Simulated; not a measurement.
# Al₂P (quartet): wB97M-V, B2PLYP, RPA-PBE over vertical spin and charge gaps and displaced geometries, cc-pVDZ

Aim: run Al₂P (quartet) with these functionals over vertical spin and charge gaps and displaced geometries, and hold them against the top wave-function level at the same points.

The runs use an electronic-structure code, Gaussian basis; cc-pVDZ, all electrons in the functionals, frozen cores in the correlation of double hybrids and RPA.

The runs, in order: wB97M-V, B2PLYP, RPA-PBE, at charge 0, quartet; charge 0, doublet; charge 0, sextet; charge 1, triplet; charge 1, quintet; displaced geometry v1; displaced geometry v2.

38 further runs of the same task are left out: 14 for a known fault of the program, 11 that didn't finish, 13 set aside as unsound or not needed.

### 1 What is computed

The geometry is a PBE0/def2-TZVP stationary point (not a proven minimum).

3 atoms, charge 0, spin multiplicity 4.

Atoms are counted from 1 here; the program's logs count them from 0.

Bond lengths: Al1–P2 2.259 Å, Al1–Al3 2.665 Å, P2–Al3 2.259 Å. Angles: P2–Al1–Al3 53.9°, Al1–P2–Al3 72.3°, Al1–Al3–P2 53.9°.

As a file:

```xyz
3
Al2P
Al    0.0000   -0.6653   -1.3327
P     0.0000    1.1591    0.0000
Al    0.0000   -0.6653    1.3327
```

No dispersion term is added; wB97M-V holds VV10 nonlocal correlation.

The geometry shown and the zero of energy belong to the point charge 0, quartet. The yardstick, UCCSDT(Q), and other wave-function levels (R restricted, U unrestricted, valence and pair active spaces) come from earlier runs.

### 2 wB97M-V, charge 0, quartet

in.yaml reads:

```yaml
crystal:
  periodic: [false, false, false]
  atoms:
    - {symbol: Al, position_ang: [0.000000, -0.665301, -1.332700]}
    - {symbol: P, position_ang: [0.000000, 1.159099, 0.000000]}
    - {symbol: Al, position_ang: [0.000000, -0.665301, 1.332700]}
basis:
  gaussian: {orbitals: cc-pVDZ}
magnetization: {spin_polarized: true, initial_magnetization: 3}
hamiltonian: {xc: {name: wB97M-V}}
output: {forces: true, orbitals: {seedname: orbitals}}
```

Started as:

```bash
dft run in.yaml --threads 1 --pin off --events-out ev --progress --plain --max-ram 2393MiB
```

Output (excerpt; [...] marks lines left out):

```text
Functional definition: wB97M-V
  name "wB97M-V"
  cite "Mardirossian & Head-Gordon, J. Chem. Phys. 144, 214110 (2016) doi:10.1063/1.4952647"
  cite "Becke, J. Chem. Phys. 107, 8554 (1997) doi:10.1063/1.475007"
  cite "Vydrov & Van Voorhis, J. Chem. Phys. 133, 244103 (2010) doi:10.1063/1.3521275"
  # Of w^i u^j: cxij and so on, Table III.
[...]
  gx(w, u) = 1 - cx + cx01*u + cx10*w
  gss(w, u) = css00 + css04*u^4 + css10*w + css20*w^2 + css43*w^4*u^3
  gos(w, u) = cos00 + cos10*w + (cos20 + cos21*u)*w^2 + (cos60 + cos61*u)*w^6
[...]
      + integral(e_c_pw_mod_opposite_spin*gos(b97_w_opposite, b97_u_opposite)) + vv10(b, c)
556 factors; integrals over basis functions are off by at most 7.3e-4 eV
182 factors; integrals over basis functions are off by at most 6.0e-6 eV
[...]
mean field -22478.97325230 eV, -826.0870302267 hartree, gradient 3.1e-5 eV, S^2 3.759473; 2 other end points of the search recorded, 0 dependent functions left out
[...]
reference -22478.97328619 eV, -826.0870314721 hartree; 22, 19 occupied and 32, 35 virtual orbitals, 556 factors
Total energy: -22478.97328619 eV, -826.0870314721 hartree
Atom 0 at     0.000000    -0.665301    -1.332700 Å, force     0.000000    -0.247594    -0.347734 eV/Å
Atom 1 at     0.000000     1.159099     0.000000 Å, force    -0.000000     0.495188     0.000000 eV/Å
Atom 2 at     0.000000    -0.665301     1.332700 Å, force     0.000000    -0.247594     0.347734 eV/Å
Dipole moment:     0.000000    -0.382884     0.000000 e Å
```

Wall time 29 s (1 thread of AMD EPYC, shared host); peak memory 0.26 GiB.

From the report: ⟨S²⟩ of the determinant 3.759 (pure quartet: 3.75).

### 3 wB97M-V, charge 0, doublet

Edit in.yaml of step 2 so:

```diff
@@ -8,3 +8,3 @@
   gaussian: {orbitals: cc-pVDZ}
-magnetization: {spin_polarized: true, initial_magnetization: 3}
+magnetization: {spin_polarized: true, initial_magnetization: 1}
 hamiltonian: {xc: {name: wB97M-V}}
```

The command is unchanged.

Output (excerpt; [...] marks lines left out):

```text
Functional definition: wB97M-V
  name "wB97M-V"
  cite "Mardirossian & Head-Gordon, J. Chem. Phys. 144, 214110 (2016) doi:10.1063/1.4952647"
  cite "Becke, J. Chem. Phys. 107, 8554 (1997) doi:10.1063/1.475007"
  cite "Vydrov & Van Voorhis, J. Chem. Phys. 133, 244103 (2010) doi:10.1063/1.3521275"
  # Of w^i u^j: cxij and so on, Table III.
[...]
  gx(w, u) = 1 - cx + cx01*u + cx10*w
  gss(w, u) = css00 + css04*u^4 + css10*w + css20*w^2 + css43*w^4*u^3
  gos(w, u) = cos00 + cos10*w + (cos20 + cos21*u)*w^2 + (cos60 + cos61*u)*w^6
[...]
      + integral(e_c_pw_mod_opposite_spin*gos(b97_w_opposite, b97_u_opposite)) + vv10(b, c)
556 factors; integrals over basis functions are off by at most 7.3e-4 eV
182 factors; integrals over basis functions are off by at most 6.0e-6 eV
[...]
mean field -22480.13075811 eV, -826.1295677806 hartree, gradient 5.7e-6 eV, S^2 0.760429; 4 other end points of the search recorded, 0 dependent functions left out
[...]
reference -22480.13079220 eV, -826.1295690335 hartree; 21, 20 occupied and 33, 34 virtual orbitals, 556 factors
Total energy: -22480.13079220 eV, -826.1295690335 hartree
Atom 0 at     0.000000    -0.665301    -1.332700 Å, force    -0.000000    -0.003957    -0.361476 eV/Å
Atom 1 at     0.000000     1.159099     0.000000 Å, force     0.000000     0.007914    -0.000000 eV/Å
Atom 2 at     0.000000    -0.665301     1.332700 Å, force    -0.000000    -0.003957     0.361477 eV/Å
Dipole moment:     0.000000    -0.334842     0.000000 e Å
```

Run time: 37 s. Hardware: 1 thread of AMD EPYC, shared host; peak memory 0.26 GiB.

From the report: ⟨S²⟩ of the determinant 0.760 (pure doublet: 0.75).

From charge 0, quartet: -26.7 kcal/mol.

### 4 wB97M-V, charge 0, sextet

Edit in.yaml of step 3 so:

```diff
@@ -8,3 +8,3 @@
   gaussian: {orbitals: cc-pVDZ}
-magnetization: {spin_polarized: true, initial_magnetization: 1}
+magnetization: {spin_polarized: true, initial_magnetization: 5}
 hamiltonian: {xc: {name: wB97M-V}}
```

Same command.

Output (excerpt; [...] marks lines left out):

```text
Functional definition: wB97M-V
  name "wB97M-V"
  cite "Mardirossian & Head-Gordon, J. Chem. Phys. 144, 214110 (2016) doi:10.1063/1.4952647"
  cite "Becke, J. Chem. Phys. 107, 8554 (1997) doi:10.1063/1.475007"
  cite "Vydrov & Van Voorhis, J. Chem. Phys. 133, 244103 (2010) doi:10.1063/1.3521275"
  # Of w^i u^j: cxij and so on, Table III.
[...]
  gx(w, u) = 1 - cx + cx01*u + cx10*w
  gss(w, u) = css00 + css04*u^4 + css10*w + css20*w^2 + css43*w^4*u^3
  gos(w, u) = cos00 + cos10*w + (cos20 + cos21*u)*w^2 + (cos60 + cos61*u)*w^6
[...]
      + integral(e_c_pw_mod_opposite_spin*gos(b97_w_opposite, b97_u_opposite)) + vv10(b, c)
556 factors; integrals over basis functions are off by at most 7.3e-4 eV
182 factors; integrals over basis functions are off by at most 6.0e-6 eV
[...]
mean field -22476.12941737 eV, -825.9825212206 hartree, gradient 1.8e-5 eV, S^2 8.756567; 2 other end points of the search recorded, 0 dependent functions left out
[...]
reference -22476.12944957 eV, -825.9825224041 hartree; 23, 18 occupied and 31, 36 virtual orbitals, 556 factors
Total energy: -22476.12944957 eV, -825.9825224041 hartree
Atom 0 at     0.000000    -0.665301    -1.332700 Å, force     0.000000    -1.851054    -0.720054 eV/Å
Atom 1 at     0.000000     1.159099     0.000000 Å, force    -0.000000     3.702108     0.000000 eV/Å
Atom 2 at     0.000000    -0.665301     1.332700 Å, force     0.000000    -1.851054     0.720054 eV/Å
Dipole moment:     0.000000    -0.018379     0.000000 e Å
```

It took 32 s on 1 thread of AMD EPYC, shared host; peak memory 0.26 GiB.

From the report: ⟨S²⟩ of the determinant 8.757 (pure sextet: 8.75).

From charge 0, quartet: +65.6 kcal/mol.

### 5 wB97M-V, charge 1, triplet

Edit in.yaml of step 4 so:

```diff
@@ -8,3 +8,4 @@
   gaussian: {orbitals: cc-pVDZ}
-magnetization: {spin_polarized: true, initial_magnetization: 5}
+total_charge: 1
+magnetization: {spin_polarized: true, initial_magnetization: 2}
 hamiltonian: {xc: {name: wB97M-V}}
```

Same command.

Output (excerpt; [...] marks lines left out):

```text
Functional definition: wB97M-V
  name "wB97M-V"
  cite "Mardirossian & Head-Gordon, J. Chem. Phys. 144, 214110 (2016) doi:10.1063/1.4952647"
  cite "Becke, J. Chem. Phys. 107, 8554 (1997) doi:10.1063/1.475007"
  cite "Vydrov & Van Voorhis, J. Chem. Phys. 133, 244103 (2010) doi:10.1063/1.3521275"
  # Of w^i u^j: cxij and so on, Table III.
[...]
  gx(w, u) = 1 - cx + cx01*u + cx10*w
  gss(w, u) = css00 + css04*u^4 + css10*w + css20*w^2 + css43*w^4*u^3
  gos(w, u) = cos00 + cos10*w + (cos20 + cos21*u)*w^2 + (cos60 + cos61*u)*w^6
[...]
      + integral(e_c_pw_mod_opposite_spin*gos(b97_w_opposite, b97_u_opposite)) + vv10(b, c)
556 factors; integrals over basis functions are off by at most 7.3e-4 eV
182 factors; integrals over basis functions are off by at most 6.0e-6 eV
[...]
mean field -22472.69789175 eV, -825.8564149800 hartree, gradient 3.3e-5 eV, S^2 2.014922; 2 other end points of the search recorded, 0 dependent functions left out
[...]
reference -22472.69792872 eV, -825.8564163387 hartree; 21, 19 occupied and 33, 35 virtual orbitals, 556 factors
Total energy: -22472.69792872 eV, -825.8564163387 hartree
Atom 0 at     0.000000    -0.665301    -1.332700 Å, force    -0.000000    -0.002440    -1.067234 eV/Å
Atom 1 at     0.000000     1.159099     0.000000 Å, force     0.000000     0.004879     0.000000 eV/Å
Atom 2 at     0.000000    -0.665301     1.332700 Å, force    -0.000000    -0.002440     1.067234 eV/Å
Dipole moment:     0.000000    -0.667771     0.000000 e Å
```

Wall time 28 s (1 thread of AMD EPYC, shared host); peak memory 0.26 GiB.

From the report: ⟨S²⟩ of the determinant 2.015 (pure triplet: 2.00).

From charge 0, quartet: +144.7 kcal/mol.

### 6 wB97M-V, charge 1, quintet

Edit in.yaml of step 5 so:

```diff
@@ -9,4 +9,4 @@
 total_charge: 1
-magnetization: {spin_polarized: true, initial_magnetization: 2}
+magnetization: {spin_polarized: true, initial_magnetization: 4}
 hamiltonian: {xc: {name: wB97M-V}}
-output: {forces: true, orbitals: {seedname: orbitals}}
+output: {orbitals: {seedname: orbitals}}
```

Launched as before.

Output (excerpt; [...] marks lines left out):

```text
Functional definition: wB97M-V
  name "wB97M-V"
  cite "Mardirossian & Head-Gordon, J. Chem. Phys. 144, 214110 (2016) doi:10.1063/1.4952647"
  cite "Becke, J. Chem. Phys. 107, 8554 (1997) doi:10.1063/1.475007"
  cite "Vydrov & Van Voorhis, J. Chem. Phys. 133, 244103 (2010) doi:10.1063/1.3521275"
  # Of w^i u^j: cxij and so on, Table III.
[...]
  gx(w, u) = 1 - cx + cx01*u + cx10*w
  gss(w, u) = css00 + css04*u^4 + css10*w + css20*w^2 + css43*w^4*u^3
  gos(w, u) = cos00 + cos10*w + (cos20 + cos21*u)*w^2 + (cos60 + cos61*u)*w^6
[...]
      + integral(e_c_pw_mod_opposite_spin*gos(b97_w_opposite, b97_u_opposite)) + vv10(b, c)
556 factors; integrals over basis functions are off by at most 7.3e-4 eV
182 factors; integrals over basis functions are off by at most 6.0e-6 eV
[...]
mean field -22470.86889124 eV, -825.7892004511 hartree, gradient 3.6e-5 eV, S^2 6.007947; 1 other end points of the search recorded, 0 dependent functions left out
reference -22470.86892697 eV, -825.7892017640 hartree; 22, 18 occupied and 32, 36 virtual orbitals, 556 factors
Total energy: -22470.86892697 eV, -825.7892017640 hartree
```

It took 22 s on 1 thread of AMD EPYC, shared host; peak memory 0.26 GiB.

From the report: ⟨S²⟩ of the determinant 6.008 (pure quintet: 6.00).

From charge 0, quartet: +186.9 kcal/mol.

### 7 wB97M-V, displaced geometry v1

in.yaml reads:

```yaml
crystal:
  periodic: [false, false, false]
  atoms:
    - {symbol: Al, position_ang: [-0.014668, -0.673127, -1.311553]}
    - {symbol: P, position_ang: [-0.015501, 1.135131, 0.009994]}
    - {symbol: Al, position_ang: [0.032463, -0.629959, 1.300081]}
basis:
  gaussian: {orbitals: cc-pVDZ}
magnetization: {spin_polarized: true, initial_magnetization: 3}
hamiltonian: {xc: {name: wB97M-V}}
output: {forces: true, orbitals: {seedname: orbitals}}
```

Same command.

Output (excerpt; [...] marks lines left out):

```text
Functional definition: wB97M-V
  name "wB97M-V"
  cite "Mardirossian & Head-Gordon, J. Chem. Phys. 144, 214110 (2016) doi:10.1063/1.4952647"
  cite "Becke, J. Chem. Phys. 107, 8554 (1997) doi:10.1063/1.475007"
  cite "Vydrov & Van Voorhis, J. Chem. Phys. 133, 244103 (2010) doi:10.1063/1.3521275"
  # Of w^i u^j: cxij and so on, Table III.
[...]
  gx(w, u) = 1 - cx + cx01*u + cx10*w
  gss(w, u) = css00 + css04*u^4 + css10*w + css20*w^2 + css43*w^4*u^3
  gos(w, u) = cos00 + cos10*w + (cos20 + cos21*u)*w^2 + (cos60 + cos61*u)*w^6
[...]
      + integral(e_c_pw_mod_opposite_spin*gos(b97_w_opposite, b97_u_opposite)) + vv10(b, c)
556 factors; integrals over basis functions are off by at most 6.1e-4 eV
182 factors; integrals over basis functions are off by at most 6.4e-6 eV
[...]
mean field -22478.89980177 eV, -826.0843309695 hartree, gradient 1.1e-5 eV, S^2 3.758520; 1 other end points of the search recorded, 0 dependent functions left out
[...]
reference -22478.89983530 eV, -826.0843322019 hartree; 22, 19 occupied and 32, 35 virtual orbitals, 556 factors
Total energy: -22478.89983530 eV, -826.0843322019 hartree
Atom 0 at    -0.014668    -0.673127    -1.311553 Å, force    -0.006265    -0.394929    -0.641425 eV/Å
Atom 1 at    -0.015501     1.135131     0.009994 Å, force    -0.025967     1.338023    -0.409296 eV/Å
Atom 2 at     0.032463    -0.629959     1.300081 Å, force     0.032232    -0.943093     1.050721 eV/Å
Dipole moment:     0.004991    -0.372348    -0.008398 e Å
```

Run time: 25 s. Hardware: 1 thread of AMD EPYC, shared host; peak memory 0.26 GiB.

From the report: ⟨S²⟩ of the determinant 3.759 (pure quartet: 3.75).

From charge 0, quartet: +1.7 kcal/mol.

### 8 wB97M-V, displaced geometry v2

in.yaml reads:

```yaml
crystal:
  periodic: [false, false, false]
  atoms:
    - {symbol: Al, position_ang: [0.088160, -0.660714, -1.338012]}
    - {symbol: P, position_ang: [-0.076715, 1.172059, 0.006282]}
    - {symbol: Al, position_ang: [-0.000094, -0.684764, 1.330801]}
basis:
  gaussian: {orbitals: cc-pVDZ}
magnetization: {spin_polarized: true, initial_magnetization: 3}
hamiltonian: {xc: {name: wB97M-V}}
output: {orbitals: {seedname: orbitals}}
```

The command is unchanged.

Output (excerpt; [...] marks lines left out):

```text
Functional definition: wB97M-V
  name "wB97M-V"
  cite "Mardirossian & Head-Gordon, J. Chem. Phys. 144, 214110 (2016) doi:10.1063/1.4952647"
  cite "Becke, J. Chem. Phys. 107, 8554 (1997) doi:10.1063/1.475007"
  cite "Vydrov & Van Voorhis, J. Chem. Phys. 133, 244103 (2010) doi:10.1063/1.3521275"
  # Of w^i u^j: cxij and so on, Table III.
[...]
  gx(w, u) = 1 - cx + cx01*u + cx10*w
  gss(w, u) = css00 + css04*u^4 + css10*w + css20*w^2 + css43*w^4*u^3
  gos(w, u) = cos00 + cos10*w + (cos20 + cos21*u)*w^2 + (cos60 + cos61*u)*w^6
[...]
      + integral(e_c_pw_mod_opposite_spin*gos(b97_w_opposite, b97_u_opposite)) + vv10(b, c)
556 factors; integrals over basis functions are off by at most 6.4e-4 eV
182 factors; integrals over basis functions are off by at most 6.3e-6 eV
[...]
mean field -22478.98245121 eV, -826.0873682802 hartree, gradient 3.6e-5 eV, S^2 3.759913; 2 other end points of the search recorded, 0 dependent functions left out
reference -22478.98248518 eV, -826.0873695288 hartree; 22, 19 occupied and 32, 35 virtual orbitals, 556 factors
Total energy: -22478.98248518 eV, -826.0873695288 hartree
```

Run time: 22 s. Hardware: 1 thread of AMD EPYC, shared host; peak memory 0.26 GiB.

From the report: ⟨S²⟩ of the determinant 3.760 (pure quartet: 3.75).

From charge 0, quartet: -0.2 kcal/mol.

### 9 B2PLYP, charge 0, quartet

in.yaml reads:

```yaml
crystal:
  periodic: [false, false, false]
  atoms:
    - {symbol: Al, position_ang: [0.000000, -0.665301, -1.332700]}
    - {symbol: P, position_ang: [0.000000, 1.159099, 0.000000]}
    - {symbol: Al, position_ang: [0.000000, -0.665301, 1.332700]}
basis:
  gaussian: {orbitals: cc-pVDZ}
magnetization: {spin_polarized: true, initial_magnetization: 3}
hamiltonian: {xc: {name: B2PLYP}}
correlation: {electrons: outside_noble_gas}
```

The command is unchanged.

Output (excerpt; [...] marks lines left out):

```text
Functional definition: B2PLYP
  name "B2PLYP"
  cite "Grimme, J. Chem. Phys. 124, 034108 (2006) doi:10.1063/1.2148954"
  cite "Becke, Phys. Rev. A 38, 3098 (1988) doi:10.1103/PhysRevA.38.3098"
  cite "Lee, Yang & Parr, Phys. Rev. B 37, 785 (1988) doi:10.1103/PhysRevB.37.785"
[...]
556 factors; integrals over basis functions are off by at most 7.3e-4 eV
[...]
mean field -22468.46376907 eV, -825.7008138415 hartree, gradient 8.8e-6 eV, S^2 3.768418; 4 other end points of the search recorded, 0 dependent functions left out
15 core orbitals not correlated: weight in the atoms' cores, before any rotation towards them, 1.000 or more for the frozen orbitals, at most 0.000 for the correlated occupied ones
reference -22468.46389422 eV, -825.7008184408 hartree; 7, 4 occupied and 32, 35 virtual orbitals, 556 factors
second order -7.08065922 eV of doubles, -0.00000000 eV of singles
Total energy: -22470.37567221 eV, -825.7710749861 hartree
```

Wall time 11 s (1 thread of AMD EPYC, shared host).

From the report: ⟨S²⟩ of the determinant 3.768 (pure quartet: 3.75).

### 10 B2PLYP, charge 0, doublet

Edit in.yaml of step 9 so:

```diff
@@ -8,3 +8,3 @@
   gaussian: {orbitals: cc-pVDZ}
-magnetization: {spin_polarized: true, initial_magnetization: 3}
+magnetization: {spin_polarized: true, initial_magnetization: 1}
 hamiltonian: {xc: {name: B2PLYP}}
```

Launched as before.

Output (excerpt; [...] marks lines left out):

```text
Functional definition: B2PLYP
  name "B2PLYP"
  cite "Grimme, J. Chem. Phys. 124, 034108 (2006) doi:10.1063/1.2148954"
  cite "Becke, Phys. Rev. A 38, 3098 (1988) doi:10.1103/PhysRevA.38.3098"
  cite "Lee, Yang & Parr, Phys. Rev. B 37, 785 (1988) doi:10.1103/PhysRevB.37.785"
[...]
556 factors; integrals over basis functions are off by at most 7.3e-4 eV
[...]
mean field -22469.21831050 eV, -825.7285427277 hartree, gradient 8.6e-6 eV, S^2 0.815276; 6 other end points of the search recorded, 0 dependent functions left out
15 core orbitals not correlated: weight in the atoms' cores, before any rotation towards them, 1.000 or more for the frozen orbitals, at most 0.000 for the correlated occupied ones
reference -22469.21843669 eV, -825.7285473652 hartree; 6, 5 occupied and 33, 34 virtual orbitals, 556 factors
second order -7.71285721 eV of doubles, -0.00000000 eV of singles
Total energy: -22471.30090814 eV, -825.8050767794 hartree
```

Wall time 16 s (1 thread of AMD EPYC, shared host).

From the report: ⟨S²⟩ of the determinant 0.815 (pure doublet: 0.75).

From charge 0, quartet: -21.3 kcal/mol.

### 11 B2PLYP, charge 0, sextet

Edit in.yaml of step 10 so:

```diff
@@ -8,3 +8,3 @@
   gaussian: {orbitals: cc-pVDZ}
-magnetization: {spin_polarized: true, initial_magnetization: 1}
+magnetization: {spin_polarized: true, initial_magnetization: 5}
 hamiltonian: {xc: {name: B2PLYP}}
```

Launched as before.

Output (excerpt; [...] marks lines left out):

```text
Functional definition: B2PLYP
  name "B2PLYP"
  cite "Grimme, J. Chem. Phys. 124, 034108 (2006) doi:10.1063/1.2148954"
  cite "Becke, Phys. Rev. A 38, 3098 (1988) doi:10.1103/PhysRevA.38.3098"
  cite "Lee, Yang & Parr, Phys. Rev. B 37, 785 (1988) doi:10.1103/PhysRevB.37.785"
[...]
556 factors; integrals over basis functions are off by at most 7.3e-4 eV
[...]
mean field -22465.96980159 eV, -825.6091622271 hartree, gradient 6.6e-6 eV, S^2 8.760355; 4 other end points of the search recorded, 0 dependent functions left out
15 core orbitals not correlated: weight in the atoms' cores, before any rotation towards them, 1.000 or more for the frozen orbitals, at most 0.000 for the correlated occupied ones
reference -22465.96992582 eV, -825.6091667927 hartree; 8, 3 occupied and 31, 36 virtual orbitals, 556 factors
second order -6.04545382 eV of doubles, -0.00000000 eV of singles
Total energy: -22467.60219835 eV, -825.6691517017 hartree
```

Run time: 15 s. Hardware: 1 thread of AMD EPYC, shared host.

From the report: ⟨S²⟩ of the determinant 8.760 (pure sextet: 8.75).

From charge 0, quartet: +64.0 kcal/mol.

### 12 B2PLYP, charge 1, triplet

Edit in.yaml of step 11 so:

```diff
@@ -8,3 +8,4 @@
   gaussian: {orbitals: cc-pVDZ}
-magnetization: {spin_polarized: true, initial_magnetization: 5}
+total_charge: 1
+magnetization: {spin_polarized: true, initial_magnetization: 2}
 hamiltonian: {xc: {name: B2PLYP}}
```

Same command.

Output (excerpt; [...] marks lines left out):

```text
Functional definition: B2PLYP
  name "B2PLYP"
  cite "Grimme, J. Chem. Phys. 124, 034108 (2006) doi:10.1063/1.2148954"
  cite "Becke, Phys. Rev. A 38, 3098 (1988) doi:10.1103/PhysRevA.38.3098"
  cite "Lee, Yang & Parr, Phys. Rev. B 37, 785 (1988) doi:10.1103/PhysRevB.37.785"
[...]
556 factors; integrals over basis functions are off by at most 7.3e-4 eV
[...]
mean field -22462.19901227 eV, -825.4705882756 hartree, gradient 5.0e-6 eV, S^2 2.043401; 7 other end points of the search recorded, 0 dependent functions left out
15 core orbitals not correlated: weight in the atoms' cores, before any rotation towards them, 1.000 or more for the frozen orbitals, at most 0.000 for the correlated occupied ones
reference -22462.19913896 eV, -825.4705929315 hartree; 6, 4 occupied and 33, 35 virtual orbitals, 556 factors
second order -6.56704009 eV of doubles, -0.00000000 eV of singles
Total energy: -22463.97223979 eV, -825.5357531849 hartree
```

Run time: 22 s. Hardware: 1 thread of AMD EPYC, shared host.

From the report: ⟨S²⟩ of the determinant 2.043 (pure triplet: 2.00).

From charge 0, quartet: +147.7 kcal/mol.

(Continued in part 2 of 2.)
